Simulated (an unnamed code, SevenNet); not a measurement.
**How well does each level of theory give the lattice parameter c of 1T (CdI2-type) TiSe₂?**

Reference value: 5.996 Å (measured, temperature not stated, zero-point anharmonic expansion removed (computed with revB86b-DF2); no thermal correction; as tabulated in Björkman (2014), arXiv:1406.2436).

Q: What do SevenNet-l3i5, LDA, PBE, PBEsol, PBE-D3(BJ), PBE-D4, rVV10, HSE06, PBE0 give, and how far is each from the reference?

A: 
| level (code) | value (Å) | difference (%) |
|---|---|---|
| SevenNet-l3i5 (SevenNet) | 6.555 | +9.32 |
| LDA (unnamed code) | 5.808 | -3.14 |
| PBE (unnamed code) | 6.728 | +12.2 |
| PBEsol (unnamed code) | 5.963 | -0.55 |
| PBE-D3(BJ) (unnamed code) | 5.863 | -2.22 |
| PBE-D4 (unnamed code) | 5.949 | -0.78 |
| rVV10 (unnamed code) | 6.061 | +1.08 |
| HSE06 (unnamed code) | 6.676 | +11.3 |
| PBE0 (unnamed code) | 6.667 | +11.2 |

The reference's temperature isn't stated, so close values are not ranked against it. Off by more than 1.75 % (a bound picked here): SevenNet-l3i5 (+9.32 %), LDA (-3.14 %), PBE (+12.2 %), PBE-D3(BJ) (-2.22 %), HSE06 (+11.3 %), PBE0 (+11.2 %). PBE, HSE06 and PBE0 lack the dispersion that helps to hold the layers together, so they put the layers much too far apart.

The reference has its zero-point expansion removed but no thermal correction, while the calculations are for a static lattice, so the differences are not the levels' errors alone. A static lattice is as a rule a little smaller than the measured one.  LDA, PBE, PBEsol, HSE06, PBE0: the cell comes from a level without a dispersion term, which matters for the spacing of layers, chains or molecules. Cutoffs and k meshes differ between the levels. The unnamed code's density-functional and Hartree–Fock values are scalar-relativistic unless marked +SOC, with PAW data made under PBE.

Machine-learned potentials (SevenNet-l3i5) are trained on DFT data, which may include these solids.

Differences are worked out from the printed values.

The unnamed code is a first-principles code.
